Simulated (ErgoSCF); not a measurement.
# HF/6-31G(d) (spherical functions) run of SCl2O2 (sulfuryl chloride)

Wanted: a single-point energy of SCl2O2 (sulfuryl chloride). 

Program for the calculation: ErgoSCF 3.8.

8 further runs of the same task are left out: 2 that didn't finish, 6 set aside as unsound or not needed.

## 1. Starting point

SCl2O2 has 5 atoms, charge 0, and is taken as a singlet. As SMILES, `O=S(=O)(Cl)Cl`. The coordinates come from a PBE0-D4/def2-TZVP relaxation.

Bond lengths: O1–S2 1.415 Å, S2–O3 1.416 Å, S2–Cl4 2.013 Å, S2–Cl5 2.013 Å. Angles: O1–S2–O3 123.0°, O1–S2–Cl4 107.8°, O1–S2–Cl5 107.8°, O3–S2–Cl4 107.8°, O3–S2–Cl5 107.8°, Cl4–S2–Cl5 100.5°.

## 2. The energy at HF/6-31G(d) (spherical functions)

input.ego

```
set_nthreads(1)
charge = 0
spin_polarization = 0
scf.max_number_of_iterations = 150
basis = "6-31Gs"
scf.use_diagonalization = 1
tmpdir = "."
scf.output_mulliken_pop = 1
molecule_inline Angstrom
O        0.866100       0.300300      -1.246600
S       -0.068500       0.126800      -0.197800
O       -1.381700       0.653700      -0.241000
Cl      -0.209600      -1.845200       0.179900
Cl       0.793700       0.764400       1.505600
EOF
run "HF"
```

Run with:

```sh
$ ergo input.ego
```

What values should one expect? Wanted: total energy; dipole moment.

Answer, from the run:

At HF/6-31G* (spherical functions):

| quantity | value |
| --- | --- |
| total energy | -1466.07205 Eh |
| dipole moment | 2.09 D |

The measured dipole moment is 1.81 D (NIST CCCBDB); the computed value is 0.28 D (16 %) too high.

**Sources of the measured values.**

From NIST CCCBDB, for the gas: dipole moment 1.81 D.

The ErgoSCF run behind this (5 atoms in its input) needed 38 s of wall time on one thread of AMD EPYC 9R45 (Zen 5). The host was shared with other jobs.
